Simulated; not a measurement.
**PH− (quartet): inputs that go wrong at distance P1–H2 = 1.559 Å**

2 inputs are run for PH− (quartet) as typed; the log has to tell whether the result can be used and what must change.

Computed with an electronic-structure code, Gaussian basis. Level: the settings change from run to run.

15 further runs of the same task are left out: 14 that didn't finish, 1 set aside as unsound or not needed.

**1. What is computed**

The geometry derives from a PBE0/def2-TZVPD stationary point (not a proven minimum). One bond is set to the value named and the two fragments are kept rigid.

2 atoms, charge -1, spin multiplicity 4.

Atoms are counted from 1 here; the program's logs count them from 0.

Bond lengths: P1–H2 1.559 Å.

As a file:

```xyz
2
charge -1, multiplicity 4
P     0.00000    0.00000    0.00000
H     0.00000    0.00000    1.55860
```

**2. Try 1**

Contents of in.yaml:

```yaml
crystal:
  periodic: [false, false, false]
  atoms:
    - {symbol: P, position_ang: [0.000000, 0.000000, 0.000000]}
    - {symbol: H, position_ang: [0.000000, 0.000000, 1.558600]}
basis:
  gaussian: {orbitals: "6-31++G**"}
total_charge: -1
magnetization: {spin_polarized: false, initial_magnetization: 3}
correlation: {active_space: {ras: {orbitals: [2, 3, 19], electrons: 27, max_holes: 2, max_particles: 2}, fixed_orbitals: true}}
output: {forces: true}
```

Started as:

```console
dft run in.yaml --threads 1 --pin off --events-out ev --progress --plain --max-ram 2393MiB
```

Standard output:

```text
Functional definition: HF
  name "HF"
  cite "Fock, Z. Phys. 61, 126 (1930) doi:10.1007/BF01340294"
  parent pbe
  exchange = exact_x
  correlation = 0
253 factors; integrals over basis functions are off by at most 1.2e-3 eV
mean field evaluation 1: about -9281.4948 eV, gradient 1.8e1 eV
mean field evaluation 2: about -9281.7338 eV, gradient 1.8e1 eV
mean field evaluation 4: about -9284.5293 eV, gradient 1.1e0 eV
mean field evaluation 8: about -9284.5817 eV, gradient 1.3e-1 eV
mean field evaluation 16: about -9284.5827 eV, gradient 2.0e-6 eV
mean field evaluation 32: about -9284.5752 eV, gradient 4.1e-1 eV
a density is far from that of the atoms, so the factors are made again for it
262 factors; integrals over basis functions are off by at most 1.6e-3 eV
mean field evaluation 64: about -9284.4658 eV, gradient 4.9e-1 eV
mean field evaluation 96: about -9284.5764 eV, gradient 4.2e-1 eV
mean field evaluation 128: about -9283.3640 eV, gradient 1.9e-4 eV
mean field -9284.58276141 eV, -341.2021231654 hartree, gradient 4.9e-6 eV, S^2 3.750000; 8 other end points of the search recorded, 0 dependent functions left out
reference -9284.58276141 eV, -341.2021231654 hartree; 10, 7 occupied and 19, 22 virtual orbitals, 262 factors
Error: 27 electrons in 24 orbitals form no window around the highest filled level of the reference
```

It took 0.3 s on 1 thread of Arm Neoverse V2, shared host.

Diagnosis: The run stopped with an error. The electron count of the restricted space is wrong. To mend it, count the correlated electrons again.

**3. Try 2**

Contents of in.yaml:

```yaml
crystal:
  periodic: [false, false, false]
  atoms:
    - {symbol: P, position_ang: [0.000000, 0.000000, 0.000000]}
    - {symbol: H, position_ang: [0.000000, 0.000000, 1.558600]}
basis:
  gaussian: {orbitals: "6-31++G**"}
total_charge: -1
magnetization: {spin_polarized: false, initial_magnetization: 3}
correlation: {method: fic_mrcisd_q, electrons: valence, active_space: {window: {electrons: 5, orbitals: 5}, states: [{multiplicity: 4, weights: [1, 1]}], root: 2}}
```

Same command.

Standard output:

```text
Error: the active space averages no state 2, counted from zero
```

Wall time 0.03 s (1 thread of Arm Neoverse V2, shared host).

**Diagnosis.** The run was refused. The root asked for lies beyond the states averaged. To mend it, average more states or name a lower root.

**4. Summary**

| try | level | ended | cause | time |
| --- | --- | --- | --- | --- |
| 1 | CISD/6-31++G** | stopped by an error | the electron count of the restricted space is wrong | 0.3 s |
| 2 | MRCISD+Q(5,5)/6-31++G** | refused | the root asked for lies beyond the states averaged | 0.03 s |

1 stopped by an error, 1 refused.
